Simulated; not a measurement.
**SiNH (singlet): trial inputs and their diagnosis at scale of all distances = 2.020**

5 inputs are run for SiNH (singlet) as typed; the log has to tell whether the result can be used and what must change.

The runs use an electronic-structure code, Gaussian basis; the settings change from run to run.

15 further runs of the same task are left out: 4 for a known fault of the program, 7 that didn't finish, 4 set aside as unsound or not needed.

## 1. What is computed

The geometry derives from a PBE0/def2-TZVP stationary point (not a proven minimum). All distances are scaled together.

3 atoms, charge 0, spin multiplicity 1.

Atoms are counted from 1 here; the program's logs count them from 0.

No contacts short enough for the rule that draws bonds.

## 2. Attempt 1

Input file in.yaml:

```yaml
crystal:
  periodic: [false, false, false]
  atoms:
    - {symbol: Si, position_ang: [0.000000, 0.000000, 0.046987]}
    - {symbol: N, position_ang: [0.000000, 0.000000, -3.098021]}
    - {symbol: H, position_ang: [0.000000, 0.000000, 3.051034]}
basis:
  gaussian: {orbitals: 6-31G}
magnetization: {spin_polarized: false}
hamiltonian: {xc: {name: B3LYP}}
correlation: {method: ccsd, electrons: valence}
output: {forces: true}
```

On the command line:

```
$ dft run in.yaml --threads 1 --pin off --events-out ev --progress --plain --max-ram 2393MiB
```

Log:

```text
Functional definition: B3LYP
  name "B3LYP"
  cite "Stephens, Devlin, Chabalowski & Frisch, J. Phys. Chem. 98, 11623 (1994) doi:10.1021/j100096a001"
  cite "Becke, Phys. Rev. A 38, 3098 (1988) doi:10.1103/PhysRevA.38.3098"
  cite "Lee, Yang & Parr, Phys. Rev. B 37, 785 (1988) doi:10.1103/PhysRevB.37.785"
  cite "Vosko, Wilk & Nusair, Can. J. Phys. 58, 1200 (1980) doi:10.1139/p80-159"
  parameter a0 = 0.2
  parameter ax = 0.72
  parameter ac = 0.81
  exchange = (1 - a0 - ax)*slater_x + ax*b88_x + a0*exact_x
  correlation = (1 - ac)*vwn_rpa_c + ac*lyp_c
304 factors; integrals over basis functions are off by at most 2.1e-4 eV
mean field evaluation 1: about -9308.6791 eV, gradient 1.1e2 eV
mean field evaluation 2: about -9308.6773 eV, gradient 1.1e2 eV
mean field evaluation 4: about -9175.1955 eV, gradient 2.1e2 eV
mean field evaluation 8: about -9367.6310 eV, gradient 1.3e1 eV
mean field evaluation 16: about -9369.3932 eV, gradient 4.6e0 eV
mean field evaluation 32: about -9369.4359 eV, gradient 3.2e0 eV
mean field evaluation 64: about -9369.4568 eV, gradient 1.9e0 eV
mean field evaluation 96: about -9369.3494 eV, gradient 2.6e0 eV
mean field evaluation 128: about -9368.1922 eV, gradient 1.7e1 eV
mean field evaluation 160: about -9366.7804 eV, gradient 2.9e0 eV
mean field evaluation 192: about -9348.9929 eV, gradient 3.3e1 eV
mean field -9369.58249812 eV, -344.3258058748 hartree, gradient 2.7e-6 eV, S^2 0.000000; 14 other end points of the search recorded, 0 dependent functions left out; unrestricted orbitals would lower it
mean field evaluation 224: about -9349.0897 eV, gradient 7.9e-1 eV
unrestricted determinant -9350.95268945 eV, -343.6411730340 hartree, S^2 2.8414
6 core orbitals not correlated: weight in the atoms' cores, before any rotation towards them, 1.000 or more for the frozen orbitals, at most 0.000 for the correlated occupied ones
reference -9342.09335413 eV, -343.3155984660 hartree; 5, 5 occupied and 13, 13 virtual orbitals, 304 factors
second order -8.66849755 eV of doubles, -1.20006741 eV of singles
cycle   1  -4.99914135 eV  change     2.7e0 eV  update   5.3e-1
cycle   2  -8.57645167 eV  change    -3.6e0 eV  update   4.3e-1
cycle   3  -5.75269152 eV  change     2.8e0 eV  update   4.5e-1
cycle   4  -8.79724294 eV  change    -3.0e0 eV  update   4.1e-1
cycle   5  -6.00469629 eV  change     2.8e0 eV  update   4.2e-1
cycle   6  -8.88386584 eV  change    -2.9e0 eV  update   4.1e-1
cycle   7  -6.10382106 eV  change     2.8e0 eV  update   4.2e-1
cycle   8  -8.93340177 eV  change    -2.8e0 eV  update   4.1e-1
cycle   9  -6.14287488 eV  change     2.8e0 eV  update   4.1e-1
cycle  10  -8.97013875 eV  change    -2.8e0 eV  update   4.1e-1
cycle  11  -6.15545045 eV  change     2.8e0 eV  update   4.2e-1
cycle  12  -9.00090838 eV  change    -2.8e0 eV  update   4.1e-1
cycle  13  -6.15594758 eV  change     2.8e0 eV  update   4.2e-1
cycle  14  -8.81139465 eV  change    -2.7e0 eV  update   3.8e-1
cycle  15  -6.67667799 eV  change     2.1e0 eV  update   3.2e-1
cycle  16  -8.47451816 eV  change    -1.8e0 eV  update   2.5e-1
cycle  17  -7.00244245 eV  change     1.5e0 eV  update   2.1e-1
cycle  18  -8.24936753 eV  change    -1.2e0 eV  update   1.7e-1
cycle  19  -7.21730390 eV  change     1.0e0 eV  update   1.5e-1
cycle  20  -8.09350124 eV  change   -8.8e-1 eV  update   1.2e-1
cycle  21  -7.36457314 eV  change    7.3e-1 eV  update   1.1e-1
cycle  22  -7.98405786 eV  change   -6.2e-1 eV  update   8.8e-2
cycle  23  -7.46752318 eV  change    5.2e-1 eV  update   7.5e-2
cycle  24  -7.90674173 eV  change   -4.4e-1 eV  update   6.3e-2
cycle  25  -7.54027097 eV  change    3.7e-1 eV  update   5.3e-2
cycle  26  -7.71199761 eV  change   -1.7e-1 eV  update   4.5e-2
cycle  27  -7.70757871 eV  change    4.4e-3 eV  update   1.1e-2
cycle  28  -7.70683743 eV  change    7.4e-4 eV  update   9.7e-3
cycle  29  -7.70408143 eV  change    2.8e-3 eV  update   9.9e-3
cycle  30  -7.70845704 eV  change   -4.4e-3 eV  update   1.1e-2
cycle  31  -7.70961191 eV  change   -1.2e-3 eV  update   9.2e-3
cycle  32  -7.70996113 eV  change   -3.5e-4 eV  update   9.1e-3
cycle  33  -7.72545565 eV  change   -1.5e-2 eV  update   9.0e-3
cycle  34  -7.73396507 eV  change   -8.5e-3 eV  update   6.4e-3
cycle  35  -7.73735161 eV  change   -3.4e-3 eV  update   5.2e-3
cycle  36  -7.74508122 eV  change   -7.7e-3 eV  update   4.1e-3
cycle  37  -7.74715854 eV  change   -2.1e-3 eV  update   3.5e-3
cycle  38  -7.74755795 eV  change   -4.0e-4 eV  update   3.1e-3
cycle  39  -7.74740534 eV  change    1.5e-4 eV  update   2.8e-3
cycle  40  -7.74660744 eV  change    8.0e-4 eV  update   2.7e-3
cycle  41  -7.74599227 eV  change    6.2e-4 eV  update   2.7e-3
cycle  42  -7.74376874 eV  change    2.2e-3 eV  update   2.7e-3
cycle  43  -7.74170966 eV  change    2.1e-3 eV  update   2.6e-3
cycle  44  -7.74036478 eV  change    1.3e-3 eV  update   2.5e-3
cycle  45  -7.74055064 eV  change   -1.9e-4 eV  update   2.6e-3
cycle  46  -7.74012962 eV  change    4.2e-4 eV  update   2.6e-3
cycle  47  -7.73986118 eV  change    2.7e-4 eV  update   2.6e-3
cycle  48  -7.73979864 eV  change    6.3e-5 eV  update   2.6e-3
cycle  49  -7.73881313 eV  change    9.9e-4 eV  update   2.6e-3
cycle  50  -7.73805798 eV  change    7.6e-4 eV  update   2.6e-3
cycle  51  -7.73835710 eV  change   -3.0e-4 eV  update   2.6e-3
cycle  52  -7.74008394 eV  change   -1.7e-3 eV  update   2.6e-3
cycle  53  -7.73839960 eV  change    1.7e-3 eV  update   2.6e-3
cycle  54  -7.73652831 eV  change    1.9e-3 eV  update   2.5e-3
cycle  55  -7.73832834 eV  change   -1.8e-3 eV  update   2.5e-3
cycle  56  -7.73626647 eV  change    2.1e-3 eV  update   2.6e-3
cycle  57  -7.73732703 eV  change   -1.1e-3 eV  update   2.6e-3
cycle  58  -7.73879658 eV  change   -1.5e-3 eV  update   2.6e-3
cycle  59  -7.72948265 eV  change    9.3e-3 eV  update   2.6e-3
cycle  60  -7.72866868 eV  change    8.1e-4 eV  update   2.6e-3
cycle  61  -7.72943348 eV  change   -7.6e-4 eV  update   2.6e-3
cycle  62  -7.72671552 eV  change    2.7e-3 eV  update   2.6e-3
cycle  63  -7.72799573 eV  change   -1.3e-3 eV  update   2.6e-3
cycle  64  -7.72432350 eV  change    3.7e-3 eV  update   2.6e-3
cycle  65  -7.72578401 eV  change   -1.5e-3 eV  update   2.7e-3
cycle  66  -7.73260181 eV  change   -6.8e-3 eV  update   2.6e-3
cycle  67  -7.72521769 eV  change    7.4e-3 eV  update   2.5e-3
cycle  68  -7.73824298 eV  change   -1.3e-2 eV  update   2.7e-3
cycle  69  -7.73575855 eV  change    2.5e-3 eV  update   2.5e-3
cycle  70  -7.73556856 eV  change    1.9e-4 eV  update   2.5e-3
cycle  71  -7.73722831 eV  change   -1.7e-3 eV  update   2.5e-3
cycle  72  -7.72968694 eV  change    7.5e-3 eV  update   2.5e-3
cycle  73  -7.71157528 eV  change    1.8e-2 eV  update   2.5e-3
cycle  74  -7.71288203 eV  change   -1.3e-3 eV  update   3.3e-3
cycle  75  -7.71350367 eV  change   -6.2e-4 eV  update   3.1e-3
cycle  76  -7.71341432 eV  change    8.9e-5 eV  update   3.0e-3
cycle  77  -7.71744294 eV  change   -4.0e-3 eV  update   3.4e-3
cycle  78  -7.72435011 eV  change   -6.9e-3 eV  update   3.4e-3
cycle  79  -7.72371880 eV  change    6.3e-4 eV  update   3.3e-3
cycle  80  -7.72430449 eV  change   -5.9e-4 eV  update   3.2e-3
cycle  81  -7.73331116 eV  change   -9.0e-3 eV  update   3.1e-3
cycle  82  -7.74253688 eV  change   -9.2e-3 eV  update   2.6e-3
cycle  83  -7.73041592 eV  change    1.2e-2 eV  update   2.8e-3
cycle  84  -7.70855758 eV  change    2.2e-2 eV  update   2.5e-3
cycle  85  -7.70835940 eV  change    2.0e-4 eV  update   3.8e-3
cycle  86  -7.70824819 eV  change    1.1e-4 eV  update   3.9e-3
cycle  87  -7.70585871 eV  change    2.4e-3 eV  update   3.9e-3
cycle  88  -7.70523027 eV  change    6.3e-4 eV  update   4.3e-3
cycle  89  -7.70662987 eV  change   -1.4e-3 eV  update   4.4e-3
cycle  90  -7.70460262 eV  change    2.0e-3 eV  update   4.2e-3
cycle  91  -7.70376149 eV  change    8.4e-4 eV  update   4.5e-3
cycle  92  -7.73049567 eV  change   -2.7e-2 eV  update   4.7e-3
cycle  93  -7.72974589 eV  change    7.5e-4 eV  update   2.5e-3
cycle  94  -7.73188441 eV  change   -2.1e-3 eV  update   2.5e-3
cycle  95  -7.71467005 eV  change    1.7e-2 eV  update   2.6e-3
cycle  96  -7.72532850 eV  change   -1.1e-2 eV  update   2.6e-3
cycle  97  -7.72389134 eV  change    1.4e-3 eV  update   2.7e-3
cycle  98  -7.73138827 eV  change   -7.5e-3 eV  update   2.7e-3
cycle  99  -7.72314921 eV  change    8.2e-3 eV  update   2.8e-3
cycle 100  -7.72412514 eV  change   -9.8e-4 eV  update   2.5e-3
cycle 101  -7.72506384 eV  change   -9.4e-4 eV  update   2.9e-3
cycle 102  -7.72467405 eV  change    3.9e-4 eV  update   3.1e-3
cycle 103  -7.73737737 eV  change   -1.3e-2 eV  update   3.0e-3
cycle 104  -7.72429926 eV  change    1.3e-2 eV  update   2.6e-3
cycle 105  -7.69871592 eV  change    2.6e-2 eV  update   2.5e-3
cycle 106  -7.70149401 eV  change   -2.8e-3 eV  update   7.2e-3
cycle 107  -7.70246842 eV  change   -9.7e-4 eV  update   6.2e-3
cycle 108  -7.70703428 eV  change   -4.6e-3 eV  update   5.9e-3
cycle 109  -7.69620713 eV  change    1.1e-2 eV  update   4.1e-3
cycle 110  -7.70422434 eV  change   -8.0e-3 eV  update   8.7e-3
cycle 111  -7.73532666 eV  change   -3.1e-2 eV  update   6.5e-3
cycle 112  -7.70812843 eV  change    2.7e-2 eV  update   7.4e-3
cycle 113  -7.69421851 eV  change    1.4e-2 eV  update   4.9e-3
cycle 114  -7.68921114 eV  change    5.0e-3 eV  update   1.0e-2
cycle 115  -7.68739493 eV  change    1.8e-3 eV  update   1.7e-2
cycle 116  -7.68671103 eV  change    6.8e-4 eV  update   1.8e-2
cycle 117  -7.68574646 eV  change    9.6e-4 eV  update   1.5e-2
cycle 118  -7.68901924 eV  change   -3.3e-3 eV  update   1.6e-2
cycle 119  -7.68920205 eV  change   -1.8e-4 eV  update   1.9e-2
cycle 120  -7.70213448 eV  change   -1.3e-2 eV  update   1.8e-2
cycle 121  -7.75477556 eV  change   -5.3e-2 eV  update   7.3e-3
cycle 122  -7.67618167 eV  change    7.9e-2 eV  update   1.1e-2
cycle 123  -7.67555411 eV  change    6.3e-4 eV  update   3.0e-2
cycle 124  -7.66964116 eV  change    5.9e-3 eV  update   2.9e-2
cycle 125  -7.67878623 eV  change   -9.1e-3 eV  update   2.7e-2
cycle 126  -7.67975748 eV  change   -9.7e-4 eV  update   3.3e-2
cycle 127  -7.68218112 eV  change   -2.4e-3 eV  update   3.2e-2
cycle 128  -7.68211525 eV  change    6.6e-5 eV  update   2.2e-2
cycle 129  -7.68451893 eV  change   -2.4e-3 eV  update   2.7e-2
cycle 130  -7.72271118 eV  change   -3.8e-2 eV  update   3.2e-2
cycle 131  -7.72449978 eV  change   -1.8e-3 eV  update   5.9e-3
cycle 132  -7.72556567 eV  change   -1.1e-3 eV  update   4.0e-3
cycle 133  -7.72679231 eV  change   -1.2e-3 eV  update   2.5e-3
cycle 134  -7.72341213 eV  change    3.4e-3 eV  update   4.2e-3
cycle 135  -7.72416923 eV  change   -7.6e-4 eV  update   5.1e-3
cycle 136  -7.72454483 eV  change   -3.8e-4 eV  update   5.6e-3
cycle 137  -7.72313510 eV  change    1.4e-3 eV  update   5.4e-3
cycle 138  -7.71644676 eV  change    6.7e-3 eV  update   3.5e-3
cycle 139  -7.71610304 eV  change    3.4e-4 eV  update   2.8e-3
cycle 140  -7.72070454 eV  change   -4.6e-3 eV  update   5.1e-3
cycle 141  -7.71966180 eV  change    1.0e-3 eV  update   2.9e-3
cycle 142  -7.71741553 eV  change    2.2e-3 eV  update   2.7e-3
cycle 143  -7.71449550 eV  change    2.9e-3 eV  update   2.8e-3
cycle 144  -7.71920759 eV  change   -4.7e-3 eV  update   2.9e-3
cycle 145  -7.72257573 eV  change   -3.4e-3 eV  update   4.2e-3
cycle 146  -7.72691064 eV  change   -4.3e-3 eV  update   3.0e-3
cycle 147  -7.73067873 eV  change   -3.8e-3 eV  update   2.5e-3
cycle 148  -7.72121930 eV  change    9.5e-3 eV  update   2.6e-3
cycle 149  -7.71871868 eV  change    2.5e-3 eV  update   2.4e-3
cycle 150  -7.72438084 eV  change   -5.7e-3 eV  update   2.4e-3
cycle 151  -7.72745267 eV  change   -3.1e-3 eV  update   2.5e-3
cycle 152  -7.72266785 eV  change    4.8e-3 eV  update   2.9e-3
cycle 153  -7.72660295 eV  change   -3.9e-3 eV  update   2.5e-3
cycle 154  -7.72611573 eV  change    4.9e-4 eV  update   2.7e-3
cycle 155  -7.72336620 eV  change    2.7e-3 eV  update   2.5e-3
cycle 156  -7.72973848 eV  change   -6.4e-3 eV  update   2.7e-3
cycle 157  -7.72461688 eV  change    5.1e-3 eV  update   2.7e-3
cycle 158  -7.70902432 eV  change    1.6e-2 eV  update   2.6e-3
cycle 159  -7.72197322 eV  change   -1.3e-2 eV  update   3.9e-3
cycle 160  -7.71807457 eV  change    3.9e-3 eV  update   3.7e-3
cycle 161  -7.71564701 eV  change    2.4e-3 eV  update   3.4e-3
cycle 162  -7.71917522 eV  change   -3.5e-3 eV  update   4.6e-3
cycle 163  -7.72473310 eV  change   -5.6e-3 eV  update   4.2e-3
cycle 164  -7.71901047 eV  change    5.7e-3 eV  update   4.6e-3
cycle 165  -7.70641773 eV  change    1.3e-2 eV  update   4.1e-3
cycle 166  -7.70940996 eV  change   -3.0e-3 eV  update   6.1e-3
cycle 167  -7.71567869 eV  change   -6.3e-3 eV  update   6.0e-3
cycle 168  -7.69237935 eV  change    2.3e-2 eV  update   9.0e-3
cycle 169  -7.69148741 eV  change    8.9e-4 eV  update   1.0e-2
cycle 170  -7.69173560 eV  change   -2.5e-4 eV  update   1.2e-2
cycle 171  -7.69515064 eV  change   -3.4e-3 eV  update   1.3e-2
cycle 172  -7.69396542 eV  change    1.2e-3 eV  update   1.7e-2
cycle 173  -7.71735842 eV  change   -2.3e-2 eV  update   1.8e-2
cycle 174  -7.71568038 eV  change    1.7e-3 eV  update   4.4e-3
cycle 175  -7.71754335 eV  change   -1.9e-3 eV  update   5.4e-3
cycle 176  -7.70255436 eV  change    1.5e-2 eV  update   6.4e-3
cycle 177  -7.70629560 eV  change   -3.7e-3 eV  update   6.1e-3
cycle 178  -7.70422942 eV  change    2.1e-3 eV  update   4.6e-3
cycle 179  -7.70392826 eV  change    3.0e-4 eV  update   5.2e-3
cycle 180  -7.70355898 eV  change    3.7e-4 eV  update   5.7e-3
cycle 181  -7.70475770 eV  change   -1.2e-3 eV  update   5.9e-3
cycle 182  -7.70698992 eV  change   -2.2e-3 eV  update   4.9e-3
cycle 183  -7.71075990 eV  change   -3.8e-3 eV  update   6.4e-3
cycle 184  -7.69965149 eV  change    1.1e-2 eV  update   9.8e-3
cycle 185  -7.70163834 eV  change   -2.0e-3 eV  update   7.3e-3
cycle 186  -7.74027457 eV  change   -3.9e-2 eV  update   7.2e-3
cycle 187  -7.71122492 eV  change    2.9e-2 eV  update   3.1e-2
cycle 188  -7.68493487 eV  change    2.6e-2 eV  update   1.9e-2
cycle 189  -7.68169766 eV  change    3.2e-3 eV  update   1.6e-2
cycle 190  -7.68628661 eV  change   -4.6e-3 eV  update   1.7e-2
cycle 191  -7.68759254 eV  change   -1.3e-3 eV  update   1.7e-2
cycle 192  -7.69086191 eV  change   -3.3e-3 eV  update   1.6e-2
cycle 193  -7.68823354 eV  change    2.6e-3 eV  update   1.3e-2
cycle 194  -7.68493406 eV  change    3.3e-3 eV  update   1.3e-2
cycle 195  -7.68591948 eV  change   -9.9e-4 eV  update   2.5e-2
cycle 196  -7.69456939 eV  change   -8.6e-3 eV  update   2.1e-2
cycle 197  -7.70684764 eV  change   -1.2e-2 eV  update   9.9e-3
cycle 198  -7.70729530 eV  change   -4.5e-4 eV  update   5.6e-3
cycle 199  -7.70665905 eV  change    6.4e-4 eV  update   5.9e-3
cycle 200  -7.70420094 eV  change    2.5e-3 eV  update   5.5e-3
cycle 201  -7.70719303 eV  change   -3.0e-3 eV  update   5.1e-3
cycle 202  -7.72610879 eV  change   -1.9e-2 eV  update   6.7e-3
cycle 203  -7.67702642 eV  change    4.9e-2 eV  update   1.7e-2
cycle 204  -7.67763121 eV  change   -6.0e-4 eV  update   3.3e-2
cycle 205  -7.67300067 eV  change    4.6e-3 eV  update   3.7e-2
cycle 206  -7.68763331 eV  change   -1.5e-2 eV  update   2.8e-2
cycle 207  -7.71090926 eV  change   -2.3e-2 eV  update   5.5e-2
cycle 208  -7.73598541 eV  change   -2.5e-2 eV  update   2.3e-2
cycle 209  -7.74691350 eV  change   -1.1e-2 eV  update   1.5e-2
cycle 210  -7.76577710 eV  change   -1.9e-2 eV  update   1.3e-2
cycle 211  -7.77624330 eV  change   -1.0e-2 eV  update   1.2e-2
cycle 212  -7.80189724 eV  change   -2.6e-2 eV  update   1.1e-2
cycle 213  -7.80463344 eV  change   -2.7e-3 eV  update   1.1e-2
cycle 214  -7.80000596 eV  change    4.6e-3 eV  update   1.1e-2
cycle 215  -7.78628137 eV  change    1.4e-2 eV  update   1.1e-2
cycle 216  -7.76702304 eV  change    1.9e-2 eV  update   1.1e-2
cycle 217  -7.75568279 eV  change    1.1e-2 eV  update   1.0e-2
cycle 218  -7.72634223 eV  change    2.9e-2 eV  update   1.0e-2
cycle 219  -7.71922456 eV  change    7.1e-3 eV  update   1.0e-2
cycle 220  -7.71845754 eV  change    7.7e-4 eV  update   9.9e-3
cycle 221  -7.73221135 eV  change   -1.4e-2 eV  update   9.1e-3
cycle 222  -7.74176206 eV  change   -9.6e-3 eV  update   8.4e-3
cycle 223  -7.75990293 eV  change   -1.8e-2 eV  update   7.9e-3
cycle 224  -7.77780894 eV  change   -1.8e-2 eV  update   7.5e-3
cycle 225  -7.77901745 eV  change   -1.2e-3 eV  update   7.3e-3
cycle 226  -7.78028733 eV  change   -1.3e-3 eV  update   7.3e-3
cycle 227  -7.76148149 eV  change    1.9e-2 eV  update   7.3e-3
cycle 228  -7.73523553 eV  change    2.6e-2 eV  update   7.3e-3
cycle 229  -7.73538613 eV  change   -1.5e-4 eV  update   7.6e-3
cycle 230  -7.69315392 eV  change    4.2e-2 eV  update   7.8e-3
cycle 231  -7.68512716 eV  change    8.0e-3 eV  update   1.0e-2
cycle 232  -7.70203935 eV  change   -1.7e-2 eV  update   9.6e-3
cycle 233  -7.66785279 eV  change    3.4e-2 eV  update   6.0e-3
cycle 234  -7.67360803 eV  change   -5.8e-3 eV  update   1.8e-2
cycle 235  -7.67696367 eV  change   -3.4e-3 eV  update   1.5e-2
cycle 236  -7.66273406 eV  change    1.4e-2 eV  update   1.4e-2
cycle 237  -7.69345298 eV  change   -3.1e-2 eV  update   2.8e-2
cycle 238  -7.68937600 eV  change    4.1e-3 eV  update   6.7e-3
cycle 239  -7.68933088 eV  change    4.5e-5 eV  update   8.4e-3
cycle 240  -7.69008863 eV  change   -7.6e-4 eV  update   8.1e-3
cycle 241  -7.69042367 eV  change   -3.4e-4 eV  update   7.9e-3
cycle 242  -7.70141982 eV  change   -1.1e-2 eV  update   7.7e-3
cycle 243  -7.71011191 eV  change   -8.7e-3 eV  update   4.2e-3
cycle 244  -7.71195119 eV  change   -1.8e-3 eV  update   3.7e-3
cycle 245  -7.71223070 eV  change   -2.8e-4 eV  update   3.5e-3
cycle 246  -7.71217080 eV  change    6.0e-5 eV  update   3.5e-3
cycle 247  -7.71211578 eV  change    5.5e-5 eV  update   3.5e-3
cycle 248  -7.71432345 eV  change   -2.2e-3 eV  update   3.2e-3
cycle 249  -7.71684991 eV  change   -2.5e-3 eV  update   3.1e-3
cycle 250  -7.72132120 eV  change   -4.5e-3 eV  update   2.9e-3
cycle 251  -7.72305348 eV  change   -1.7e-3 eV  update   2.7e-3
cycle 252  -7.72413034 eV  change   -1.1e-3 eV  update   2.7e-3
cycle 253  -7.72352694 eV  change    6.0e-4 eV  update   2.7e-3
cycle 254  -7.72312859 eV  change    4.0e-4 eV  update   2.7e-3
cycle 255  -7.72359222 eV  change   -4.6e-4 eV  update   2.7e-3
cycle 256  -7.72289066 eV  change    7.0e-4 eV  update   2.7e-3
cycle 257  -7.72302546 eV  change   -1.3e-4 eV  update   2.6e-3
cycle 258  -7.72217300 eV  change    8.5e-4 eV  update   2.6e-3
cycle 259  -7.72273978 eV  change   -5.7e-4 eV  update   2.5e-3
cycle 260  -7.72236904 eV  change    3.7e-4 eV  update   2.5e-3
cycle 261  -7.72228209 eV  change    8.7e-5 eV  update   2.5e-3
cycle 262  -7.72049166 eV  change    1.8e-3 eV  update   2.5e-3
cycle 263  -7.71889093 eV  change    1.6e-3 eV  update   2.5e-3
cycle 264  -7.71836851 eV  change    5.2e-4 eV  update   2.5e-3
cycle 265  -7.71841058 eV  change   -4.2e-5 eV  update   2.5e-3
cycle 266  -7.71724720 eV  change    1.2e-3 eV  update   2.4e-3
cycle 267  -7.71783796 eV  change   -5.9e-4 eV  update   2.5e-3
cycle 268  -7.71836667 eV  change   -5.3e-4 eV  update   2.5e-3
cycle 269  -7.71822559 eV  change    1.4e-4 eV  update   2.5e-3
cycle 270  -7.71761571 eV  change    6.1e-4 eV  update   2.5e-3
cycle 271  -7.71736962 eV  change    2.5e-4 eV  update   2.5e-3
cycle 272  -7.71753763 eV  change   -1.7e-4 eV  update   2.5e-3
cycle 273  -7.71749715 eV  change    4.0e-5 eV  update   2.5e-3
cycle 274  -7.71641159 eV  change    1.1e-3 eV  update   2.5e-3
cycle 275  -7.71628145 eV  change    1.3e-4 eV  update   2.5e-3
cycle 276  -7.71596280 eV  change    3.2e-4 eV  update   2.4e-3
cycle 277  -7.71667694 eV  change   -7.1e-4 eV  update   2.4e-3
cycle 278  -7.71646700 eV  change    2.1e-4 eV  update   2.4e-3
cycle 279  -7.71629136 eV  change    1.8e-4 eV  update   2.4e-3
cycle 280  -7.71658093 eV  change   -2.9e-4 eV  update   2.4e-3
cycle 281  -7.71663291 eV  change   -5.2e-5 eV  update   2.5e-3
cycle 282  -7.71662275 eV  change    1.0e-5 eV  update   2.4e-3
cycle 283  -7.71649241 eV  change    1.3e-4 eV  update   2.4e-3
cycle 284  -7.71551289 eV  change    9.8e-4 eV  update   2.4e-3
cycle 285  -7.71482924 eV  change    6.8e-4 eV  update   2.4e-3
cycle 286  -7.71487998 eV  change   -5.1e-5 eV  update   2.4e-3
cycle 287  -7.71496537 eV  change   -8.5e-5 eV  update   2.4e-3
cycle 288  -7.71580027 eV  change   -8.3e-4 eV  update   2.4e-3
cycle 289  -7.71548298 eV  change    3.2e-4 eV  update   2.4e-3
cycle 290  -7.71605517 eV  change   -5.7e-4 eV  update   2.4e-3
cycle 291  -7.71646244 eV  change   -4.1e-4 eV  update   2.5e-3
cycle 292  -7.71700251 eV  change   -5.4e-4 eV  update   2.4e-3
cycle 293  -7.71572390 eV  change    1.3e-3 eV  update   2.4e-3
cycle 294  -7.71575052 eV  change   -2.7e-5 eV  update   2.5e-3
cycle 295  -7.71616049 eV  change   -4.1e-4 eV  update   2.5e-3
cycle 296  -7.71700480 eV  change   -8.4e-4 eV  update   2.5e-3
cycle 297  -7.71868203 eV  change   -1.7e-3 eV  update   2.4e-3
cycle 298  -7.71790086 eV  change    7.8e-4 eV  update   2.4e-3
cycle 299  -7.71756641 eV  change    3.3e-4 eV  update   2.4e-3
Error: not converged in 300 cycles: update norm 2.441e-3, energy change -7.150e-4 eV, smallest ratio of the change in the update to the step in singles and doubles: 4.0e-3
```

It took 4 s on 1 thread of Arm Neoverse V1, shared host.

**Diagnosis.** The run did not converge. It says: «not converged in 300 cycles: update norm 2.441e-3, energy change -7.150e-4 eV, smallest ratio of the change in the update to the step in singles and doubles: 4.0e-3». 

(Continued in part 2 of 4.)
